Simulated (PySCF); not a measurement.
# C3H6O (propionaldehyde): levels of theory compared

Aim: a comparison of 3 runs (B2PLYP/STO-3G, B2PLYP/def2-SVP, B2PLYP/def2-TZVP) of C3H6O (propionaldehyde). Input form: a Python script.

The results are computed with PySCF 2.14.0.

**Experimental background.**

Propanal, $\mathrm{C_3H_6O}$: measurements on the syn conformer, with gauche for comparison

Millimetre and submillimetre spectroscopy of commercial propanal vapour at about 2 Pa gives the rotational constants of both conformers. For syn, the lower in energy, the vibrational ground state has $A = 16669.62642 \pm 0.00015$, $B = 5893.503711 \pm 0.000049$ and $C = 4598.982111 \pm 0.000048$ MHz, in Watson's A reduction and with one-standard-deviation uncertainties [1]. For gauche, the constants are $A = 26250.664 \pm 0.015$, $B = 4314.9205 \pm 0.0012$ and $C = 4148.0185 \pm 0.0012$ MHz; these are means over the two ground-state substates, fitted in the S reduction [1]. Zero-point motion separates all these constants from those of a static equilibrium geometry by far more than the fit uncertainties, typically by something of the order of 1%.

Stark-effect measurements, quoted from earlier work, give syn dipole components of 1.71 D along the $a$ axis and 1.85 D along $b$; the $c$ component vanishes by the $C_S$ symmetry [1]. The $a$ component of gauche, also an earlier result, is $2.645 \pm 0.005$ D [1]. Each component refers to the principal axes of its own conformer, so the two $a$ values are not rival measurements of one quantity.

Far-infrared spectroscopy, again earlier work, places the first excited aldehyde torsion of syn $135.1\ \mathrm{cm^{-1}}$ above the ground state, and the first excited methyl torsion at $219.9\ \mathrm{cm^{-1}}$ [1]. The methyl-torsion assignments of syn and gauche were interchanged between one earlier study and another [1].

Reflection-absorption infrared spectroscopy of propanal ice exposed to hydrogen atoms at 10 K, followed through an annealing series, shows a band at $860\ \mathrm{cm^{-1}}$ assigned to the $\mathrm{CH_3}$ rocking mode of propanal [2]. This value belongs to the condensed phase, not to the free molecule.

Sources

[1] "Millimeter and Submillimeter Wave Spectroscopy of Propanal" (2017, arXiv:1707.02148)
[2] "Formation of interstellar propanal and 1-propanol ice: a pathway involving solid-state CO hydrogenation" (2019, arXiv:1905.07801)

This is context; the session makes no direct comparison.

## Step 1: Starting point

C3H6O has 10 atoms, charge 0, and is taken as a singlet. As SMILES, `CCC=O`. Geometry: relaxed at PBE0-D4/def2-TZVP. This is one conformer, not always the lowest.

Bond lengths: C1–C2 1.524 Å, C2–C3 1.499 Å, C3–O4 1.200 Å, C1–H5 1.091 Å, C1–H6 1.093 Å, C1–H7 1.092 Å, C2–H8 1.091 Å, C2–H9 1.098 Å, C3–H10 1.115 Å. Some angles: C1–C2–C3 111.5°, C2–C3–O4 125.2°, C1–C2–H8 112.1°, C1–C2–H9 109.4°, C3–C2–H8 108.7°, C3–C2–H9 106.9°, C2–C1–H5 110.8°, C2–C1–H6 111.3°, C2–C1–H7 111.1°, C2–C3–H10 114.5°.

## Step 2: The energy at B2PLYP/STO-3G (run 1)

Contents of run.py:

```python
from pyscf import gto, dft, mp

mol = gto.Mole()
mol.atom = '''
C       -0.707700       0.551310       0.734520
C        0.009990      -0.611320       0.059310
C        0.904630      -0.138160      -1.046290
O        0.876860      -0.536860      -2.177460
H       -1.291210       0.203260       1.587990
H        0.002580       1.297550       1.100060
H       -1.389300       1.048470       0.041120
H       -0.687970      -1.346680      -0.344940
H        0.650120      -1.119310       0.792320
H        1.632020       0.651720      -0.746620
'''
mol.verbose = 3
mol.max_memory = 1860
mol.charge = 0
mol.basis = 'sto-3g'
mol.build()

myscf = dft.RKS(mol, xc='0.53*HF + 0.47*B88, 0.73*LYP')
myscf.conv_tol = 1e-10
myscf.grids.level = 4
myscf.kernel()
if not myscf.converged:
    myscf = myscf.newton().run(myscf.mo_coeff, myscf.mo_occ)

pt = mp.MP2(myscf, frozen=4).run()
energy = myscf.e_tot + 0.27 * pt.e_corr
print('PT2 part  %.8f' % (0.27 * pt.e_corr))
print('E(%s) = %.9f' % ('B2PLYP', energy))
```

Run with:

```sh
$ OMP_NUM_THREADS=1 python run.py
```

What it wrote:

```text
converged SCF energy = -190.276748956319
E(RMP2) = -190.553619449805  E_corr = -0.276870493486078
E(SCS-RMP2) = -190.571993661135  E_corr = -0.295244704815957
PT2 part  -0.07475503
E(B2PLYP) = -190.351503990
```

Run time: 6.9 s. Hardware: 1 thread of Arm Neoverse N1, shared host; peak memory 0.23 GiB.

## Step 3: The energy at B2PLYP/def2-SVP (run 2)

Contents of input.py:

```python
from pyscf import gto, dft, mp

mol = gto.Mole()
mol.atom = [
    ('C', (-0.707700, 0.551310, 0.734520)),
    ('C', (0.009990, -0.611320, 0.059310)),
    ('C', (0.904630, -0.138160, -1.046290)),
    ('O', (0.876860, -0.536860, -2.177460)),
    ('H', (-1.291210, 0.203260, 1.587990)),
    ('H', (0.002580, 1.297550, 1.100060)),
    ('H', (-1.389300, 1.048470, 0.041120)),
    ('H', (-0.687970, -1.346680, -0.344940)),
    ('H', (0.650120, -1.119310, 0.792320)),
    ('H', (1.632020, 0.651720, -0.746620)),
]
mol.basis = 'def2-svp'
mol.max_memory = 1860
mol.charge = 0
mol.verbose = 3
mol.build()

mf = dft.RKS(mol, xc='0.53*HF + 0.47*B88, 0.73*LYP')
mf.conv_tol = 1e-10
mf.grids.level = 4
mf.kernel()
if not mf.converged:
    mf = mf.newton().run(mf.mo_coeff, mf.mo_occ)

pt = mp.MP2(mf, frozen=4).run()
energy = mf.e_tot + 0.27 * pt.e_corr
print('PT2 part  %.8f' % (0.27 * pt.e_corr))
print(f'total energy: {energy:.8f} hartree')
```

Run with:

```sh
$ OMP_NUM_THREADS=1 python input.py
```

What it wrote:

```text
converged SCF energy = -192.594827592009
E(RMP2) = -193.32721474359  E_corr = -0.732387151581444
E(SCS-RMP2) = -193.320357239128  E_corr = -0.725529647119671
PT2 part  -0.19774453
total energy: -192.79257212 hartree
```

It took 20 s on 1 thread of Arm Neoverse N1, shared host; peak memory 0.42 GiB.

## Step 4: The energy at B2PLYP/def2-TZVP (run 3)

Contents of geometry.xyz:

```xyz
10
C3H6O
C     -0.707700     0.551310     0.734520
C      0.009990    -0.611320     0.059310
C      0.904630    -0.138160    -1.046290
O      0.876860    -0.536860    -2.177460
H     -1.291210     0.203260     1.587990
H      0.002580     1.297550     1.100060
H     -1.389300     1.048470     0.041120
H     -0.687970    -1.346680    -0.344940
H      0.650120    -1.119310     0.792320
H      1.632020     0.651720    -0.746620
```

Contents of run.py:

```python
from pyscf import gto, dft, mp

mol = gto.M(
    atom='geometry.xyz',
    spin=0,
    verbose=3,
    max_memory=1860,
    basis='def2-tzvp',
)

mf = dft.RKS(mol, xc='0.53*HF + 0.47*B88, 0.73*LYP')
mf.grids.level = 4
mf.conv_tol = 1e-10
mf.kernel()
if not mf.converged:
    mf = mf.newton().run(mf.mo_coeff, mf.mo_occ)

pt = mp.MP2(mf, frozen=4).run()
e_tot = mf.e_tot + 0.27 * pt.e_corr
print('PT2 part  %.8f' % (0.27 * pt.e_corr))
print('E(%s) = %.9f' % ('B2PLYP', e_tot))
```

Run with:

```sh
$ OMP_NUM_THREADS=1 python run.py
```

What it wrote:

```text
converged SCF energy = -192.816419725451
E(RMP2) = -193.693679421132  E_corr = -0.877259695681011
E(SCS-RMP2) = -193.686327609427  E_corr = -0.869907883976394
PT2 part  -0.23686012
E(B2PLYP) = -193.053279843
```

Wall time 55 s (1 thread of Arm Neoverse N1, shared host); peak memory 1.2 GiB.

## Step 5: The series

| run | level | energy (Eh) | dipole moment (D) | HOMO energy (eV) | LUMO energy (eV) | wall time |
| --- | --- | --- | --- | --- | --- | --- |
| 1 | B2PLYP/STO-3G | -190.351504 | 1.73 | -6.13 | 4.72 | 6.9 s |
| 2 | B2PLYP/def2-SVP | -192.792572 | 2.89 | -8.80 | 1.24 | 20 s |
| 3 | B2PLYP/def2-TZVP | -193.053280 | 3.07 | -8.92 | 0.93 | 55 s |

## Step 6: Outcome

| quantity | value |
| --- | --- |
| run 3: total energy | -193.05328 Eh |
| run 3: dipole moment (SCF part) | 3.07 D |
| run 3: HOMO energy (SCF part's orbitals) | -8.92 eV |
| run 3: LUMO energy (SCF part's orbitals) | 0.93 eV |
| run 3: HOMO–LUMO gap (SCF part's orbitals) | 9.85 eV |

What this shows: The dipole moment (its size) runs from 1.73 D (B2PLYP/STO-3G) to 3.07 D (B2PLYP/def2-TZVP). A double hybrid's value is that of its SCF part. The HOMO–LUMO gap runs from 9.85 eV (B2PLYP/def2-TZVP) to 10.86 eV (B2PLYP/STO-3G). In run 1 the basis is minimal, so the values are rough. All runs together took 82 s, the longest 55 s.
